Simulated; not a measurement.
# C4H4S: a spread of methods and bases, part 2 of 2

Gaussian basis; the settings change from run to run.

## Step 7: BHLYP/def2-TZVPP

Set apart from the defaults: the search for lower states set to light.

The input, in.yaml:

```yaml
crystal:
  periodic: [false, false, false]
  atoms:
    - {symbol: C, position_ang: [-0.100690, -0.636781, -1.427918]}
    - {symbol: C, position_ang: [0.122671, -0.315820, -0.012023]}
    - {symbol: C, position_ang: [-0.461880, 0.147190, 1.059355]}
    - {symbol: C, position_ang: [-0.203372, 1.111150, 1.960736]}
    - {symbol: S, position_ang: [1.267747, 0.947299, 0.778709]}
    - {symbol: H, position_ang: [-1.007616, -1.241431, -1.501413]}
    - {symbol: H, position_ang: [0.722087, -1.215336, -1.849566]}
    - {symbol: H, position_ang: [-0.244365, 0.265868, -2.029902]}
    - {symbol: H, position_ang: [-0.006081, 0.891762, 3.004923]}
basis:
  gaussian: {orbitals: def2-TZVPP}
hamiltonian: {xc: {name: BHLYP}}
scf: {lower_state_search: light}
output: {forces: true}
```

Run with:

```sh
dft run in.yaml --threads 2 --pin off --events-out ev --progress --plain --max-ram 4352MiB
```

The log of the run (excerpt; [...] marks lines left out):

```text
Functional definition: BHLYP
  name "BHLYP"
  cite "Becke, J. Chem. Phys. 98, 1372 (1993) doi:10.1063/1.464304"
  cite "Becke, Phys. Rev. A 38, 3098 (1988) doi:10.1103/PhysRevA.38.3098"
  cite "Lee, Yang & Parr, Phys. Rev. B 37, 785 (1988) doi:10.1103/PhysRevB.37.785"
[...]
1455 factors; their error is unknown
[...]
mean field -15042.18227910 eV, -552.7900027995 hartree, gradient 7.1e-5 eV, S^2 0.000000; 0 other end points of the search recorded, 0 dependent functions left out
[...]
reference -15042.18245234 eV, -552.7900091660 hartree; 22, 22 occupied and 200, 200 virtual orbitals, 1455 factors
Total energy: -15042.18245234 eV, -552.7900091660 hartree
Atom 0 at    -0.100690    -0.636781    -1.427918 Å, force    -0.109008    -0.134888    -0.310123 eV/Å
Atom 1 at     0.122671    -0.315820    -0.012023 Å, force    -0.453253     0.357444     0.770050 eV/Å
Atom 2 at    -0.461880     0.147190     1.059355 Å, force     0.425772    -0.030136    -0.438830 eV/Å
Atom 3 at    -0.203372     1.111150     1.960736 Å, force    -0.151338    -0.420540     0.138264 eV/Å
Atom 4 at     1.267747     0.947299     0.778709 Å, force     0.306553     0.093802    -0.103545 eV/Å
Atom 5 at    -1.007616    -1.241431    -1.501413 Å, force     0.259220     0.167529     0.002029 eV/Å
Atom 6 at     0.722087    -1.215336    -1.849566 Å, force    -0.239903     0.177076     0.125166 eV/Å
Atom 7 at    -0.244365     0.265868    -2.029902 Å, force     0.055592    -0.261757     0.184646 eV/Å
Atom 8 at    -0.006081     0.891762     3.004923 Å, force    -0.093635     0.051471    -0.367657 eV/Å
Dipole moment:    -0.034550    -0.306163    -0.274093 e Å
```

Run time: 6.5 s. Hardware: 2 threads of Arm Neoverse V1, shared host; peak memory 0.59 GiB.

Largest force 0.962 eV/Å, dipole 1.98 D.

## Step 8: B2PLYP/aug-cc-pVTZ

in.yaml: that of step 7 with these lines changed.

```diff
@@ -13,5 +13,4 @@
 basis:
-  gaussian: {orbitals: def2-TZVPP}
-hamiltonian: {xc: {name: BHLYP}}
-scf: {lower_state_search: light}
+  gaussian: {orbitals: aug-cc-pVTZ}
+hamiltonian: {xc: {name: B2PLYP}}
 output: {forces: true}
```

Same command.

The log of the run (excerpt; [...] marks lines left out):

```text
Functional definition: B2PLYP
  name "B2PLYP"
  cite "Grimme, J. Chem. Phys. 124, 034108 (2006) doi:10.1063/1.2148954"
  cite "Becke, Phys. Rev. A 38, 3098 (1988) doi:10.1103/PhysRevA.38.3098"
  cite "Lee, Yang & Parr, Phys. Rev. B 37, 785 (1988) doi:10.1103/PhysRevB.37.785"
[...]
1870 factors; integrals over basis functions are off by at most 9.2e-4 eV
[...]
mean field -15030.56379419 eV, -552.3630313545 hartree, gradient 3.8e-6 eV, S^2 0.000000; 0 other end points of the search recorded, 0 dependent functions left out
9 core orbitals not correlated: weight in the atoms' cores, before any rotation towards them, 1.000 or more for the frozen orbitals, at most 0.000 for the correlated occupied ones
reference -15030.56398564 eV, -552.3630383903 hartree; 13, 13 occupied and 304, 304 virtual orbitals, 1870 factors
second order -28.10648241 eV of doubles, -0.00000000 eV of singles
[...]
Total energy: -15038.15273590 eV, -552.6419198182 hartree
Atom 0 at    -0.100690    -0.636781    -1.427918 Å, force    -0.073933    -0.054050    -0.317481 eV/Å
Atom 1 at     0.122671    -0.315820    -0.012023 Å, force     0.010022    -0.310648    -0.149152 eV/Å
Atom 2 at    -0.461880     0.147190     1.059355 Å, force    -0.511408    -0.199942     0.137357 eV/Å
Atom 3 at    -0.203372     1.111150     1.960736 Å, force    -0.193401     0.163824     0.462503 eV/Å
Atom 4 at     1.267747     0.947299     0.778709 Å, force     0.772688     0.340898    -0.114461 eV/Å
Atom 5 at    -1.007616    -1.241431    -1.501413 Å, force     0.076128     0.048110     0.000347 eV/Å
Atom 6 at     0.722087    -1.215336    -1.849566 Å, force    -0.077937     0.061239     0.043173 eV/Å
Atom 7 at    -0.244365     0.265868    -2.029902 Å, force     0.015479    -0.082780     0.044728 eV/Å
Atom 8 at    -0.006081     0.891762     3.004923 Å, force    -0.017639     0.033350    -0.107013 eV/Å
Dipole moment:    -0.029267    -0.286056    -0.267440 e Å
```

Run time: 53 s. Hardware: 2 threads of Arm Neoverse V1, shared host; peak memory 1.4 GiB.

Largest force 0.852 eV/Å, dipole 1.89 D.

## Step 9: B2GP-PLYP/ANO-RCC-VTZP

Options: atoms shaken by 0.03 Å, a point charge of 1.00 e beside it, high accuracy.

The input, in.yaml:

```yaml
crystal:
  periodic: [false, false, false]
  atoms:
    - {symbol: C, position_ang: [-0.116194, -0.627143, -1.425484]}
    - {symbol: C, position_ang: [0.100169, -0.330445, -0.020250]}
    - {symbol: C, position_ang: [-0.419953, 0.153437, 1.021677]}
    - {symbol: C, position_ang: [-0.198245, 1.122897, 1.921070]}
    - {symbol: S, position_ang: [1.275332, 0.956190, 0.777248]}
    - {symbol: H, position_ang: [-1.026736, -1.263760, -1.509852]}
    - {symbol: H, position_ang: [0.722181, -1.208206, -1.904317]}
    - {symbol: H, position_ang: [-0.216427, 0.240955, -2.024091]}
    - {symbol: H, position_ang: [-0.008616, 0.911322, 2.991640]}
basis:
  gaussian: {orbitals: ANO-RCC-VTZP, point_charges: [{charge: 1.00, position_ang: [3.820, -0.175, -0.594]}]}
hamiltonian: {xc: {name: B2GP-PLYP}}
accuracy: high
output: {forces: true}
```

Same command.

The log of the run (excerpt; [...] marks lines left out):

```text
Functional definition: B2GP-PLYP
  name "B2GP-PLYP"
  cite "Karton, Tarnopolsky, Lamère, Schatz & Martin, J. Phys. Chem. A 112, 12868 (2008) doi:10.1021/jp801805p"
  cite "Becke, Phys. Rev. A 38, 3098 (1988) doi:10.1103/PhysRevA.38.3098"
  cite "Lee, Yang & Parr, Phys. Rev. B 37, 785 (1988) doi:10.1103/PhysRevB.37.785"
[...]
3992 factors; integrals over basis functions are off by at most 3.7e-9 eV
[...]
mean field -15058.21054623 eV, -553.3790307524 hartree, gradient 2.2e-8 eV, S^2 0.000000; 0 other end points of the search recorded, 0 dependent functions left out
9 core orbitals not correlated: weight in the atoms' cores, before any rotation towards them, 1.000 or more for the frozen orbitals, at most 0.000 for the correlated occupied ones
reference -15058.21056888 eV, -553.3790315848 hartree; 13, 13 occupied and 188, 188 virtual orbitals, 3992 factors
second order -26.09739202 eV of doubles, -0.00000000 eV of singles
[...]
Total energy: -15067.60563001 eV, -553.7242937130 hartree
Relativity: scalar
Atom 0 at    -0.116194    -0.627143    -1.425484 Å, force     0.411409    -1.944415    -0.857552 eV/Å
Atom 1 at     0.100169    -0.330445    -0.020250 Å, force     1.208993    -1.219041    -2.073280 eV/Å
Atom 2 at    -0.419953     0.153437     1.021677 Å, force    -1.513356     0.494831     2.153305 eV/Å
Atom 3 at    -0.198245     1.122897     1.921070 Å, force     0.122820     0.100103     1.599766 eV/Å
Atom 4 at     1.275332     0.956190     0.777248 Å, force     0.954822     0.445442    -0.529750 eV/Å
Atom 5 at    -1.026736    -1.263760    -1.509852 Å, force     0.655037     0.559626    -0.003786 eV/Å
Atom 6 at     0.722181    -1.208206    -1.904317 Å, force    -0.832074     0.337440     0.707296 eV/Å
Atom 7 at    -0.216427     0.240955    -2.024091 Å, force    -0.446654     0.958597    -0.458371 eV/Å
Atom 8 at    -0.008616     0.911322     2.991640 Å, force    -0.215295     0.217327    -0.868918 eV/Å
Dipole moment:    -0.614182    -0.216026    -0.088881 e Å
```

Wall time 5.9 min (2 threads of Arm Neoverse V1, shared host); peak memory 1.7 GiB.

Largest force 2.692 eV/Å, dipole 3.16 D.

## Step 10: SPW92/def2-TZVPD

Set apart from the defaults: unrestricted orbitals, atoms shaken by 0.03 Å.

The input, in.yaml:

```yaml
crystal:
  periodic: [false, false, false]
  atoms:
    - {symbol: C, position_ang: [-0.094306, -0.541182, -1.467591]}
    - {symbol: C, position_ang: [0.150577, -0.292543, -0.046281]}
    - {symbol: C, position_ang: [-0.471858, 0.131568, 1.028762]}
    - {symbol: C, position_ang: [-0.235219, 1.087189, 1.921514]}
    - {symbol: S, position_ang: [1.231424, 0.890512, 0.782119]}
    - {symbol: H, position_ang: [-1.058175, -1.293470, -1.497304]}
    - {symbol: H, position_ang: [0.659937, -1.224909, -1.885341]}
    - {symbol: H, position_ang: [-0.267567, 0.299598, -2.026530]}
    - {symbol: H, position_ang: [-0.021481, 0.868656, 2.985440]}
basis:
  gaussian: {orbitals: def2-TZVPD}
magnetization: {spin_polarized: true, initial_magnetization: 0}
hamiltonian: {xc: {name: SPW92}}
output: {forces: true}
```

Same command.

The log of the run (excerpt; [...] marks lines left out):

```text
Functional definition: SPW92
  name "SPW92"
  cite "Dirac, Proc. Camb. Phil. Soc. 26, 376 (1930) doi:10.1017/S0305004100016108"
  cite "Slater, Phys. Rev. 81, 385 (1951) doi:10.1103/PhysRev.81.385"
  cite "Perdew & Wang, Phys. Rev. B 45, 13244 (1992) doi:10.1103/PhysRevB.45.13244"
[...]
1193 factors; their error is unknown
[...]
mean field -14968.63824335 eV, -550.0873093356 hartree, gradient 1.6e-5 eV, S^2 0.000000; 0 other end points of the search recorded, 0 dependent functions left out
[...]
reference -14968.63829944 eV, -550.0873113970 hartree; 22, 22 occupied and 208, 208 virtual orbitals, 1193 factors
Total energy: -14968.63829944 eV, -550.0873113970 hartree
Atom 0 at    -0.094306    -0.541182    -1.467591 Å, force    -1.458237    -4.809082     2.025034 eV/Å
Atom 1 at     0.150577    -0.292543    -0.046281 Å, force    -0.533019    -0.366279    -0.547891 eV/Å
Atom 2 at    -0.471858     0.131568     1.028762 Å, force    -0.870323    -0.640913    -0.190979 eV/Å
Atom 3 at    -0.235219     1.087189     1.921514 Å, force     0.270029     0.221855     0.815536 eV/Å
Atom 4 at     1.231424     0.890512     0.782119 Å, force     1.200971     0.794095     0.091079 eV/Å
Atom 5 at    -1.058175    -1.293470    -1.497304 Å, force     1.774463     1.889446     0.036290 eV/Å
Atom 6 at     0.659937    -1.224909    -1.885341 Å, force     0.287122     0.391041    -0.236615 eV/Å
Atom 7 at    -0.267567     0.299598    -2.026530 Å, force    -0.495556     2.377965    -1.725351 eV/Å
Atom 8 at    -0.021481     0.868656     2.985440 Å, force    -0.175451     0.141871    -0.267104 eV/Å
Dipole moment:    -0.040814    -0.256724    -0.243915 e Å
```

It took 4.3 s on 2 threads of Arm Neoverse V1, shared host.

Largest force 5.418 eV/Å, dipole 1.71 D, ⟨S²⟩ 0.000.

## Step 11: All runs side by side

```
                 level  charge  multiplicity               geometry  functions  energy (eV)     time
         wB97/def2-SVP       0             1  relaxed, point charge         94   -15063.291    3.8 s
       wB97M-V/cc-pVTZ       0             1                 shaken        210   -15040.656     59 s
       CAM-B3LYP/6-31G       0             1                 shaken         57   -15034.450    1.4 s
      PBE-QIDH/cc-pVDZ       0             1                relaxed         94   -15030.058     11 s
     B2PLYP/def2-mTZVP       1             2                relaxed        110   -15027.843     14 s
      BHLYP/def2-TZVPP       0             1                relaxed        222   -15042.182    6.5 s
    B2PLYP/aug-cc-pVTZ       0             1                relaxed        326   -15038.153     53 s
B2GP-PLYP/ANO-RCC-VTZP       0             1   shaken, point charge        210   -15067.606  5.9 min
      SPW92/def2-TZVPD       0             1                 shaken        230   -14968.638    4.3 s
```

## Step 12: Outcome

This closing draws on all 2 parts.

```
                                         quantity                            value
                                             runs                                9
                                         quickest           CAM-B3LYP/6-31G, 1.4 s
                                          slowest  B2GP-PLYP/ANO-RCC-VTZP, 5.9 min
spread of total energies, same state and geometry                          12.1 eV
                  dipole, same state and geometry                   1.85 to 1.98 D
```

What this shows: Run time spans a factor of 243, from CAM-B3LYP/6-31G to B2GP-PLYP/ANO-RCC-VTZP. The jobs differ in tasks and options as well as level. The totals spread over 12 eV; they can't be compared across methods or bases. At the PBE0-D4/def2-TZVP geometry and in the same state, runs without warnings or point charges leave forces up to 0.96 eV/Å (BHLYP/def2-TZVPP), against 16.7 eV/Å where the atoms were moved. At that geometry and state the dipole changes by 7 % between the lowest and highest value.
